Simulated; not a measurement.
## Chalcopyrite ZnSiP2: properties by level of theory

Reference values: lattice constant a 5.399 Å (measured, 293 K, no zero-point or thermal correction; as tabulated in Martinez et al. (2015), arXiv:1506.05371); lattice parameter c 10.450 Å (measured, 293 K, not corrected to a static lattice; as tabulated in Martinez et al. (2015), arXiv:1506.05371); band gap 2.1 eV (measured, temperature not stated, no zero-point or thermal correction, single crystal, optical, our sources range from 2.07 to 2.30; as tabulated in Martinez et al. (2015), arXiv:1506.05371).

```tsv
level (code)	equilibrium lattice constant a (Å)	lattice parameter c (Å)	bulk modulus B0 (GPa)	cohesive energy (eV/atom)	band gap (eV)
BLYP	5.505	10.701	?	2.98	1.63
PBE	?	10.540	?	?	1.36
PBE-D3(BJ)	5.353	10.416	92.6	?	?
rVV10	5.435	10.579	?	?	?
r²SCAN+rVV10	5.363	10.442	?	3.79	?
```

Question: Fill in the missing entries.

Answer: 
- BLYP, bulk modulus B0 (GPa): 72.3
- PBE, equilibrium lattice constant a (Å): 5.418
- PBE, bulk modulus B0 (GPa): 84.3
- PBE, cohesive energy (eV/atom): 3.49
- PBE-D3(BJ), cohesive energy (eV/atom): 3.84
- PBE-D3(BJ), band gap (eV): 1.27
- rVV10, bulk modulus B0 (GPa): 83.1
- rVV10, cohesive energy (eV/atom): 3.56
- rVV10, band gap (eV): 1.39
- r²SCAN+rVV10, bulk modulus B0 (GPa): 96.1
- r²SCAN+rVV10, band gap (eV): 1.49

Differences from the reference values (errors of the level alone only where the reference is corrected to a static lattice):

```csv
level,lattice constant a (%),lattice parameter c (%),band gap (eV)
BLYP,+1.96,+2.40,-0.47
PBE,+0.35,+0.86,-0.74
PBE-D3(BJ),-0.85,-0.33,-0.83
rVV10,+0.67,+1.23,-0.71
r²SCAN+rVV10,-0.67,-0.08,-0.61
```

Nearest: lattice constant a, not ranked (reference at room or unstated temperature); lattice parameter c, not ranked (reference at room or unstated temperature); band gap, BLYP.

Computed values are for a static lattice.  Each level is taken at its own relaxed cell. Cutoffs differ between the levels. The program's density-functional and Hartree–Fock values are scalar-relativistic unless marked +SOC, with PAW data made under PBE.

The program's density-functional and Hartree–Fock values are scalar-relativistic unless marked +SOC, with PAW data made under PBE.

Differences are worked out from the printed values.

Free atoms are spin-polarised, in the lowest state found; at levels without +SOC their spin–orbit coupling is left out.

Static lattice: no zero-point or thermal effects.
